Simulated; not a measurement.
# The carbon atom (triplet): density functionals in 6-31++G**

What do functionals of several rungs give for the carbon atom (triplet)?

Method: 6-31++G**, all electrons in the functionals, frozen cores in the correlation of double hybrids and RPA; program: unnamed code, Gaussian basis.

Plan: SPW92, PBE, BLYP, revPBE, r2SCAN, B97M-V, PBE0, B3LYP, r2SCANh, r2SCAN0, BHLYP, CAM-B3LYP, wB97X-V, wB97M-V, HSE06, B2PLYP, PBE-QIDH, RPA-PBE.

### 1 The atom

A free atom, in its lowest state of this spin that the program finds.

1 atom, charge 0, spin multiplicity 3.

No dispersion term is added; B97M-V, wB97X-V, wB97M-V hold VV10 nonlocal correlation. B3LYP takes the VWN-RPA correlation. HSE06 is the plane-wave form.

### 2 SPW92 (unrestricted)

Input file in.yaml:

```yaml
crystal:
  periodic: [false, false, false]
  atoms:
    - {symbol: C, position_ang: [0.000000, 0.000000, 0.000000]}
basis:
  gaussian: {orbitals: "6-31++G**"}
magnetization: {spin_polarized: true, initial_magnetization: 2}
hamiltonian: {xc: {name: SPW92}}
```

Launch:

```bash
dft run in.yaml --threads 1 --pin off --events-out ev --progress --plain --max-ram 2393MiB
```

Output:

```text
Functional definition: SPW92
  name "SPW92"
  cite "Dirac, Proc. Camb. Phil. Soc. 26, 376 (1930) doi:10.1017/S0305004100016108"
  cite "Slater, Phys. Rev. 81, 385 (1951) doi:10.1103/PhysRev.81.385"
  cite "Perdew & Wang, Phys. Rev. B 45, 13244 (1992) doi:10.1103/PhysRevB.45.13244"
  exchange = slater_x
  correlation = pw_c
162 factors; their error is unknown
mean field evaluation 1: about -1019.0157 eV, gradient 6.4e0 eV
mean field evaluation 2: about -1019.0717 eV, gradient 6.0e0 eV
mean field evaluation 4: about -1019.2828 eV, gradient 9.0e-1 eV
mean field evaluation 8: about -1019.2737 eV, gradient 1.8e-3 eV
mean field evaluation 16: about -1019.2737 eV, gradient 7.0e-6 eV
mean field -1019.27373426 eV, -37.4576188457 hartree, gradient 9.8e-6 eV, S^2 2.002156; 2 other end points of the search recorded, 0 dependent functions left out
reference -1019.27376708 eV, -37.4576200515 hartree; 4, 2 occupied and 15, 17 virtual orbitals, 162 factors
Total energy: -1019.27376708 eV, -37.4576200515 hartree
```

Run time: 0.15 s. Hardware: 1 thread of Arm Neoverse V1, shared host.

From the report: ⟨S²⟩ of the determinant 2.002 (pure triplet: 2.00).

### 3 PBE (unrestricted)

in.yaml, as its differences from that of step 2:

```diff
@@ -7,2 +7,3 @@
 magnetization: {spin_polarized: true, initial_magnetization: 2}
-hamiltonian: {xc: {name: SPW92}}
+hamiltonian: {xc: {name: PBE}}
+output: {orbitals: {seedname: orbitals}}
```

Same command.

Output:

```text
Functional definition: PBE
  name "PBE"
  cite "Perdew, Burke & Ernzerhof, Phys. Rev. Lett. 77, 3865 (1996) doi:10.1103/PhysRevLett.77.3865"
  parent pbe
  parameter kappa = 0.804
  parameter beta = 0.06672455060314922
  exchange = pbe_x(kappa = kappa, mu = beta*pi^2/3)
  correlation = pbe_c(beta = beta)
162 factors; their error is unknown
mean field evaluation 1: about -1027.9952 eV, gradient 6.7e0 eV
mean field evaluation 2: about -1028.1323 eV, gradient 4.8e0 eV
mean field evaluation 4: about -1028.2909 eV, gradient 5.8e-3 eV
mean field evaluation 8: about -1028.2779 eV, gradient 5.0e-4 eV
mean field evaluation 16: about -1028.2779 eV, gradient 4.7e-5 eV
mean field -1028.27788131 eV, -37.7885151465 hartree, gradient 1.4e-5 eV, S^2 2.002001; 2 other end points of the search recorded, 0 dependent functions left out
reference -1028.27792310 eV, -37.7885166822 hartree; 4, 2 occupied and 15, 17 virtual orbitals, 162 factors
Total energy: -1028.27792310 eV, -37.7885166822 hartree
```

Run time: 0.27 s. Hardware: 1 thread of Arm Neoverse V1, shared host.

From the report: ⟨S²⟩ of the determinant 2.002 (pure triplet: 2.00).

### 4 BLYP (unrestricted)

in.yaml, as its differences from that of step 3:

```diff
@@ -7,3 +7,2 @@
 magnetization: {spin_polarized: true, initial_magnetization: 2}
-hamiltonian: {xc: {name: PBE}}
-output: {orbitals: {seedname: orbitals}}
+hamiltonian: {xc: {name: BLYP}}
```

Same command.

Output:

```text
Functional definition: BLYP
  name "BLYP"
  cite "Becke, Phys. Rev. A 38, 3098 (1988) doi:10.1103/PhysRevA.38.3098"
  cite "Lee, Yang & Parr, Phys. Rev. B 37, 785 (1988) doi:10.1103/PhysRevB.37.785"
  parameter beta = 0.0042
  parameter a = 0.04918
  parameter b = 0.132
  parameter c = 0.2533
  parameter d = 0.349
  exchange = b88_x(beta = beta)
  correlation = lyp_c(a = a, b = b, c = c, d = d)
162 factors; their error is unknown
mean field evaluation 1: about -1029.3213 eV, gradient 7.1e0 eV
mean field evaluation 2: about -1029.4391 eV, gradient 5.4e0 eV
mean field evaluation 4: about -1029.6446 eV, gradient 8.3e-3 eV
mean field evaluation 8: about -1029.6316 eV, gradient 4.0e-4 eV
mean field evaluation 16: about -1029.6316 eV, gradient 1.3e-4 eV
mean field -1029.63163025 eV, -37.8382645024 hartree, gradient 8.7e-6 eV, S^2 2.002459; 2 other end points of the search recorded, 0 dependent functions left out
reference -1029.63185680 eV, -37.8382728279 hartree; 4, 2 occupied and 15, 17 virtual orbitals, 162 factors
Total energy: -1029.63185680 eV, -37.8382728279 hartree
```

Wall time 0.27 s (1 thread of Arm Neoverse V1, shared host).

From the report: ⟨S²⟩ of the determinant 2.002 (pure triplet: 2.00).

### 5 revPBE (unrestricted)

in.yaml, as its differences from that of step 4:

```diff
@@ -7,2 +7,2 @@
 magnetization: {spin_polarized: true, initial_magnetization: 2}
-hamiltonian: {xc: {name: BLYP}}
+hamiltonian: {xc: {name: revPBE}}
```

Same command.

Output:

```text
Functional definition: revPBE
  name "revPBE"
  cite "Zhang & Yang, Phys. Rev. Lett. 80, 890 (1998) doi:10.1103/PhysRevLett.80.890"
  cite "Perdew, Burke & Ernzerhof, Phys. Rev. Lett. 77, 3865 (1996) doi:10.1103/PhysRevLett.77.3865"
  parameter kappa = 1.245
  parameter beta = 0.06672455060314922
  exchange = pbe_x(kappa = kappa, mu = beta*pi^2/3)
  correlation = pbe_c(beta = beta)
162 factors; their error is unknown
mean field evaluation 1: about -1029.3583 eV, gradient 6.6e0 eV
mean field evaluation 2: about -1029.4950 eV, gradient 4.5e0 eV
mean field evaluation 4: about -1029.6421 eV, gradient 6.5e-3 eV
mean field evaluation 8: about -1029.6293 eV, gradient 5.4e-4 eV
mean field evaluation 16: about -1029.6293 eV, gradient 8.2e-5 eV
mean field -1029.62928219 eV, -37.8381782127 hartree, gradient 1.9e-5 eV, S^2 2.002171; 2 other end points of the search recorded, 0 dependent functions left out
reference -1029.62933402 eV, -37.8381801174 hartree; 4, 2 occupied and 15, 17 virtual orbitals, 162 factors
Total energy: -1029.62933402 eV, -37.8381801174 hartree
```

Run time: 0.27 s. Hardware: 1 thread of Arm Neoverse V1, shared host.

From the report: ⟨S²⟩ of the determinant 2.002 (pure triplet: 2.00).

### 6 r2SCAN (unrestricted)

in.yaml, as its differences from that of step 5:

```diff
@@ -7,2 +7,2 @@
 magnetization: {spin_polarized: true, initial_magnetization: 2}
-hamiltonian: {xc: {name: revPBE}}
+hamiltonian: {xc: {name: r2SCAN}}
```

Same command.

Output:

```text
Functional definition: r2SCAN
  name "r2SCAN"
  cite "Furness, Kaplan, Ning, Perdew & Sun, J. Phys. Chem. Lett. 11, 8208 (2020) doi:10.1021/acs.jpclett.0c02405"
  cite "Furness, Kaplan, Ning, Perdew & Sun, J. Phys. Chem. Lett. 11, 9248 (2020) doi:10.1021/acs.jpclett.0c03077"
  parent r2scan
  parameter k0 = 0.174
  parameter k1 = 0.065
  parameter a1 = 4.9479
  exchange = r2scan_x(k0 = k0, k1 = k1, a1 = a1)
  correlation = r2scan_c
162 factors; their error is unknown
mean field evaluation 1: about -1029.0574 eV, gradient 6.0e0 eV
mean field evaluation 2: about -1029.2070 eV, gradient 2.6e0 eV
mean field evaluation 4: about -1029.2482 eV, gradient 7.7e-3 eV
mean field evaluation 8: about -1029.2341 eV, gradient 4.7e-4 eV
mean field evaluation 16: about -1029.2341 eV, gradient 5.4e-2 eV
mean field evaluation 32: about -1029.2341 eV, gradient 5.8e-2 eV
mean field -1029.23414423 eV, -37.8236571607 hartree, gradient 9.7e-6 eV, S^2 2.004192; 3 other end points of the search recorded, 0 dependent functions left out
reference -1029.23416680 eV, -37.8236579900 hartree; 4, 2 occupied and 15, 17 virtual orbitals, 162 factors
Total energy: -1029.23416680 eV, -37.8236579900 hartree
```

Wall time 0.99 s (1 thread of Arm Neoverse V1, shared host).

From the report: ⟨S²⟩ of the determinant 2.004 (pure triplet: 2.00).

### 7 B97M-V (unrestricted)

in.yaml, as its differences from that of step 6:

```diff
@@ -7,2 +7,2 @@
 magnetization: {spin_polarized: true, initial_magnetization: 2}
-hamiltonian: {xc: {name: r2SCAN}}
+hamiltonian: {xc: {name: B97M-V}}
```

Same command.

Output:

```text
Functional definition: B97M-V
  name "B97M-V"
  cite "Mardirossian & Head-Gordon, J. Chem. Phys. 142, 074111 (2015) doi:10.1063/1.4907719"
  cite "Becke, J. Chem. Phys. 107, 8554 (1997) doi:10.1063/1.475007"
  cite "Vydrov & Van Voorhis, J. Chem. Phys. 133, 244103 (2010) doi:10.1063/1.3521275"
  # Of w^i u^j: cxij and so on, Table III.
  parameter cx00 = 1.000
  parameter cx01 = 1.308
  parameter cx02 = 1.901
  parameter cx10 = 0.416
  parameter cx11 = 3.070
  parameter css00 = 1.000
  parameter css02 = -1.855
  parameter css10 = -5.668
  parameter css32 = -20.497
  parameter css42 = -20.364
  parameter cos00 = 1.000
  parameter cos01 = 1.573
  parameter cos03 = -6.298
  parameter cos10 = 2.535
  parameter cos32 = -6.427
  parameter b = 6.0
  parameter c = 0.01
  gx(w, u) = cx00 + cx01*u + cx02*u^2 + (cx10 + cx11*u)*w
  gss(w, u) = css00 + css02*u^2 + css10*w + (css32*w^3 + css42*w^4)*u^2
  gos(w, u) = cos00 + cos01*u + cos03*u^3 + cos10*w + cos32*w^3*u^2
  exchange = spin_sum(e_x_unif_s*gx(b97_w, b97_u_x))
  correlation = spin_sum(e_c_pw_mod_same_spin*gss(b97_w, b97_u_same))
      + integral(e_c_pw_mod_opposite_spin*gos(b97_w_opposite, b97_u_opposite)) + vv10(b, c)
162 factors; their error is unknown
mean field evaluation 1: about -1029.7770 eV, gradient 6.5e0 eV
mean field evaluation 2: about -1029.9139 eV, gradient 3.0e0 eV
mean field evaluation 4: about -1029.9790 eV, gradient 2.3e-2 eV
mean field evaluation 8: about -1029.9670 eV, gradient 3.9e-4 eV
mean field evaluation 16: about -1029.9670 eV, gradient 2.1e-4 eV
mean field -1029.96697960 eV, -37.8505883636 hartree, gradient 2.5e-5 eV, S^2 2.003955; 2 other end points of the search recorded, 0 dependent functions left out
reference -1029.96703965 eV, -37.8505905704 hartree; 4, 2 occupied and 15, 17 virtual orbitals, 162 factors
Total energy: -1029.96703965 eV, -37.8505905704 hartree
```

Wall time 0.9 s (1 thread of Arm Neoverse V1, shared host).

From the report: ⟨S²⟩ of the determinant 2.004 (pure triplet: 2.00).

### 8 PBE0 (unrestricted)

in.yaml, as its differences from that of step 7:

```diff
@@ -7,2 +7,3 @@
 magnetization: {spin_polarized: true, initial_magnetization: 2}
-hamiltonian: {xc: {name: B97M-V}}
+hamiltonian: {xc: {name: PBE0}}
+output: {orbitals: {seedname: orbitals}}
```

Launched as before.

Output:

```text
Functional definition: PBE0
  name "PBE0"
  cite "Adamo & Barone, J. Chem. Phys. 110, 6158 (1999) doi:10.1063/1.478522"
  cite "Perdew, Burke & Ernzerhof, Phys. Rev. Lett. 77, 3865 (1996) doi:10.1103/PhysRevLett.77.3865"
  parent pbe
  parameter a = 0.25
  parameter kappa = 0.804
  parameter beta = 0.06672455060314922
  exchange = (1 - a)*pbe_x(kappa = kappa, mu = beta*pi^2/3) + a*exact_x
  correlation = pbe_c(beta = beta)
162 factors; their error is unknown
mean field evaluation 1: about -1028.4087 eV, gradient 4.9e0 eV
mean field evaluation 2: about -1028.5188 eV, gradient 1.6e0 eV
mean field evaluation 4: about -1028.5357 eV, gradient 3.8e-3 eV
mean field evaluation 8: about -1028.5297 eV, gradient 1.2e-4 eV
mean field -1028.52968041 eV, -37.7977685926 hartree, gradient 9.9e-6 eV, S^2 2.002474; 0 other end points of the search recorded, 0 dependent functions left out
reference -1028.52971319 eV, -37.7977697973 hartree; 4, 2 occupied and 15, 17 virtual orbitals, 162 factors
Total energy: -1028.52971319 eV, -37.7977697973 hartree
```

It took 0.15 s on 1 thread of Arm Neoverse V1, shared host.

From the report: ⟨S²⟩ of the determinant 2.002 (pure triplet: 2.00).

### 9 B3LYP (unrestricted)

in.yaml, as its differences from that of step 8:

```diff
@@ -7,3 +7,2 @@
 magnetization: {spin_polarized: true, initial_magnetization: 2}
-hamiltonian: {xc: {name: PBE0}}
-output: {orbitals: {seedname: orbitals}}
+hamiltonian: {xc: {name: B3LYP}}
```

Launched as before.

Output:

```text
Functional definition: B3LYP
  name "B3LYP"
  cite "Stephens, Devlin, Chabalowski & Frisch, J. Phys. Chem. 98, 11623 (1994) doi:10.1021/j100096a001"
  cite "Becke, Phys. Rev. A 38, 3098 (1988) doi:10.1103/PhysRevA.38.3098"
  cite "Lee, Yang & Parr, Phys. Rev. B 37, 785 (1988) doi:10.1103/PhysRevB.37.785"
  cite "Vosko, Wilk & Nusair, Can. J. Phys. 58, 1200 (1980) doi:10.1139/p80-159"
  parameter a0 = 0.2
  parameter ax = 0.72
  parameter ac = 0.81
  exchange = (1 - a0 - ax)*slater_x + ax*b88_x + a0*exact_x
  correlation = (1 - ac)*vwn_rpa_c + ac*lyp_c
162 factors; their error is unknown
mean field evaluation 1: about -1029.8350 eV, gradient 5.4e0 eV
mean field evaluation 2: about -1029.9579 eV, gradient 2.4e0 eV
mean field evaluation 4: about -1029.9944 eV, gradient 2.6e-3 eV
mean field evaluation 8: about -1029.9871 eV, gradient 1.2e-4 eV
mean field -1029.98709096 eV, -37.8513274426 hartree, gradient 1.6e-5 eV, S^2 2.002809; 0 other end points of the search recorded, 0 dependent functions left out
reference -1029.98726242 eV, -37.8513337435 hartree; 4, 2 occupied and 15, 17 virtual orbitals, 162 factors
Total energy: -1029.98726242 eV, -37.8513337435 hartree
```

Run time: 0.18 s. Hardware: 1 thread of Arm Neoverse V1, shared host.

From the report: ⟨S²⟩ of the determinant 2.003 (pure triplet: 2.00).

### 10 r2SCANh (unrestricted)

in.yaml, as its differences from that of step 9:

```diff
@@ -7,2 +7,2 @@
 magnetization: {spin_polarized: true, initial_magnetization: 2}
-hamiltonian: {xc: {name: B3LYP}}
+hamiltonian: {xc: {name: r2SCANh}}
```

Same command.

Output:

```text
Functional definition: r2SCANh
  name "r2SCANh"
  cite "Bursch, Neugebauer, Ehlert & Grimme, J. Chem. Phys. 156, 134105 (2022) doi:10.1063/5.0086040"
  cite "Furness, Kaplan, Ning, Perdew & Sun, J. Phys. Chem. Lett. 11, 8208 (2020) doi:10.1021/acs.jpclett.0c02405"
  cite "Furness, Kaplan, Ning, Perdew & Sun, J. Phys. Chem. Lett. 11, 9248 (2020) doi:10.1021/acs.jpclett.0c03077"
  parent r2scan
  parameter a = 0.1
  parameter k0 = 0.174
  parameter k1 = 0.065
  parameter a1 = 4.9479
  exchange = (1 - a)*r2scan_x(k0 = k0, k1 = k1, a1 = a1) + a*exact_x
  correlation = r2scan_c
162 factors; their error is unknown
mean field evaluation 1: about -1029.1087 eV, gradient 5.6e0 eV
mean field evaluation 2: about -1029.2393 eV, gradient 1.9e0 eV
mean field evaluation 4: about -1029.2605 eV, gradient 8.2e-3 eV
mean field evaluation 8: about -1029.2492 eV, gradient 6.6e-4 eV
mean field -1029.24922176 eV, -37.8242112495 hartree, gradient 8.3e-5 eV, S^2 2.004266; 0 other end points of the search recorded, 0 dependent functions left out
reference -1029.24924252 eV, -37.8242120123 hartree; 4, 2 occupied and 15, 17 virtual orbitals, 162 factors
Total energy: -1029.24924252 eV, -37.8242120123 hartree
```

It took 0.51 s on 1 thread of Arm Neoverse V1, shared host.

From the report: ⟨S²⟩ of the determinant 2.004 (pure triplet: 2.00).

### 11 r2SCAN0 (unrestricted)

in.yaml, as its differences from that of step 10:

```diff
@@ -7,2 +7,2 @@
 magnetization: {spin_polarized: true, initial_magnetization: 2}
-hamiltonian: {xc: {name: r2SCANh}}
+hamiltonian: {xc: {name: r2SCAN0}}
```

Launched as before.

Output:

```text
Functional definition: r2SCAN0
  name "r2SCAN0"
  cite "Bursch, Neugebauer, Ehlert & Grimme, J. Chem. Phys. 156, 134105 (2022) doi:10.1063/5.0086040"
  cite "Furness, Kaplan, Ning, Perdew & Sun, J. Phys. Chem. Lett. 11, 8208 (2020) doi:10.1021/acs.jpclett.0c02405"
  cite "Furness, Kaplan, Ning, Perdew & Sun, J. Phys. Chem. Lett. 11, 9248 (2020) doi:10.1021/acs.jpclett.0c03077"
  parent r2scan
  parameter a = 0.25
  parameter k0 = 0.174
  parameter k1 = 0.065
  parameter a1 = 4.9479
  exchange = (1 - a)*r2scan_x(k0 = k0, k1 = k1, a1 = a1) + a*exact_x
  correlation = r2scan_c
162 factors; their error is unknown
mean field evaluation 1: about -1029.1605 eV, gradient 5.1e0 eV
mean field evaluation 2: about -1029.2718 eV, gradient 1.1e0 eV
mean field evaluation 4: about -1029.2799 eV, gradient 1.1e-2 eV
mean field evaluation 8: about -1029.2730 eV, gradient 1.2e-3 eV
mean field -1029.27298124 eV, -37.8250843943 hartree, gradient 1.6e-5 eV, S^2 2.004380; 0 other end points of the search recorded, 0 dependent functions left out
reference -1029.27299921 eV, -37.8250850547 hartree; 4, 2 occupied and 15, 17 virtual orbitals, 162 factors
Total energy: -1029.27299921 eV, -37.8250850547 hartree
```

Wall time 0.51 s (1 thread of Arm Neoverse V1, shared host).

From the report: ⟨S²⟩ of the determinant 2.004 (pure triplet: 2.00).

### 12 BHLYP (unrestricted)

in.yaml, as its differences from that of step 11:

```diff
@@ -7,2 +7,2 @@
 magnetization: {spin_polarized: true, initial_magnetization: 2}
-hamiltonian: {xc: {name: r2SCAN0}}
+hamiltonian: {xc: {name: BHLYP}}
```

Launched as before.

Output:

```text
Functional definition: BHLYP
  name "BHLYP"
  cite "Becke, J. Chem. Phys. 98, 1372 (1993) doi:10.1063/1.464304"
  cite "Becke, Phys. Rev. A 38, 3098 (1988) doi:10.1103/PhysRevA.38.3098"
  cite "Lee, Yang & Parr, Phys. Rev. B 37, 785 (1988) doi:10.1103/PhysRevB.37.785"
  parameter a = 0.5
  exchange = (1 - a)*b88_x + a*exact_x
  correlation = lyp_c
167 factors; their error is unknown
mean field evaluation 1: about -1029.5617 eV, gradient 4.3e0 eV
mean field evaluation 2: about -1029.6602 eV, gradient 7.5e-1 eV
mean field evaluation 4: about -1029.6652 eV, gradient 1.1e-2 eV
mean field evaluation 8: about -1029.6665 eV, gradient 9.6e-4 eV
mean field -1029.66646253 eV, -37.8395445651 hartree, gradient 4.2e-6 eV, S^2 2.003569; 0 other end points of the search recorded, 0 dependent functions left out
reference -1029.66657936 eV, -37.8395488586 hartree; 4, 2 occupied and 15, 17 virtual orbitals, 167 factors
Total energy: -1029.66657936 eV, -37.8395488586 hartree
```

It took 0.18 s on 1 thread of Arm Neoverse V1, shared host.

From the report: ⟨S²⟩ of the determinant 2.004 (pure triplet: 2.00).

### 13 CAM-B3LYP (unrestricted)

in.yaml, as its differences from that of step 12:

```diff
@@ -7,2 +7,2 @@
 magnetization: {spin_polarized: true, initial_magnetization: 2}
-hamiltonian: {xc: {name: BHLYP}}
+hamiltonian: {xc: {name: CAM-B3LYP}}
```

Same command.

Output:

```text
Functional definition: CAM-B3LYP
  name "CAM-B3LYP"
  cite "Yanai, Tew & Handy, Chem. Phys. Lett. 393, 51 (2004) doi:10.1016/j.cplett.2004.06.011"
  cite "Iikura, Tsuneda, Yanai & Hirao, J. Chem. Phys. 115, 3540 (2001) doi:10.1063/1.1383587"
  cite "Becke, Phys. Rev. A 38, 3098 (1988) doi:10.1103/PhysRevA.38.3098"
  cite "Lee, Yang & Parr, Phys. Rev. B 37, 785 (1988) doi:10.1103/PhysRevB.37.785"
  cite "Vosko, Wilk & Nusair, Can. J. Phys. 58, 1200 (1980) doi:10.1139/p80-159"
  parameter alpha = 0.19
  parameter beta = 0.46
  parameter omega = 0.33/bohr
  parameter ac = 0.81
  # Exact exchange under (alpha + beta erf(omega r))/r, Becke's under what is left of 1/r.
  exchange = (1 - alpha - beta)*b88_x + beta*b88_x_sr(omega) + alpha*exact_x + beta*exact_x_lr(omega)
  correlation = (1 - ac)*vwn5_c + ac*lyp_c
162 factors; their error is unknown
36 factors; integrals over basis functions are off by at most 1.7e-4 eV
mean field evaluation 1: about -1029.2807 eV, gradient 4.3e0 eV
mean field evaluation 2: about -1029.3728 eV, gradient 9.7e-1 eV
mean field evaluation 4: about -1029.3797 eV, gradient 1.3e-2 eV
mean field evaluation 8: about -1029.3725 eV, gradient 2.5e-4 eV
mean field -1029.37245805 eV, -37.8287400997 hartree, gradient 4.5e-5 eV, S^2 2.002613; 0 other end points of the search recorded, 0 dependent functions left out
reference -1029.37253974 eV, -37.8287431018 hartree; 4, 2 occupied and 15, 17 virtual orbitals, 162 factors
Total energy: -1029.37253974 eV, -37.8287431018 hartree
```

It took 0.21 s on 1 thread of Arm Neoverse V1, shared host.

From the report: ⟨S²⟩ of the determinant 2.003 (pure triplet: 2.00).

### 14 wB97X-V (unrestricted)

in.yaml, as its differences from that of step 13:

```diff
@@ -7,2 +7,2 @@
 magnetization: {spin_polarized: true, initial_magnetization: 2}
-hamiltonian: {xc: {name: CAM-B3LYP}}
+hamiltonian: {xc: {name: wB97X-V}}
```

Launched as before.

Output:

```text
Functional definition: wB97X-V
  name "wB97X-V"
  cite "Mardirossian & Head-Gordon, Phys. Chem. Chem. Phys. 16, 9904 (2014) doi:10.1039/C3CP54374A"
  cite "Becke, J. Chem. Phys. 107, 8554 (1997) doi:10.1063/1.475007"
  cite "Vydrov & Van Voorhis, J. Chem. Phys. 133, 244103 (2010) doi:10.1063/1.3521275"
  parameter omega = 0.3/bohr
  parameter cx = 0.167
  parameter cx1 = 0.603
  parameter cx2 = 1.194
  parameter css0 = 0.556
  parameter css1 = -0.257
  parameter cos0 = 1.219
  parameter cos1 = -1.850
  parameter b = 6.0
  parameter c = 0.01
  exchange = spin_sum(e_x_unif_sr(omega)*poly(b97_u_x, 1 - cx, cx1, cx2)) + cx*exact_x_sr(omega) + exact_x_lr(omega)
  correlation = spin_sum(e_c_pw_same_spin*poly(b97_u_same, css0, css1))
      + integral(e_c_pw_opposite_spin*poly(b97_u_opposite, cos0, cos1)) + vv10(b, c)
162 factors; their error is unknown
36 factors; integrals over basis functions are off by at most 7.3e-5 eV
mean field evaluation 1: about -1029.5638 eV, gradient 3.6e0 eV
mean field evaluation 2: about -1029.6428 eV, gradient 7.4e-1 eV
mean field evaluation 4: about -1029.6503 eV, gradient 1.9e-1 eV
mean field evaluation 8: about -1029.6425 eV, gradient 9.2e-4 eV
mean field -1029.64248861 eV, -37.8386635398 hartree, gradient 8.3e-6 eV, S^2 2.002498; 0 other end points of the search recorded, 0 dependent functions left out
reference -1029.64249045 eV, -37.8386636073 hartree; 4, 2 occupied and 15, 17 virtual orbitals, 162 factors
Total energy: -1029.64249045 eV, -37.8386636073 hartree
```

It took 0.54 s on 1 thread of Arm Neoverse V1, shared host.

From the report: ⟨S²⟩ of the determinant 2.002 (pure triplet: 2.00).

(Part 1 of 2 ends here.)
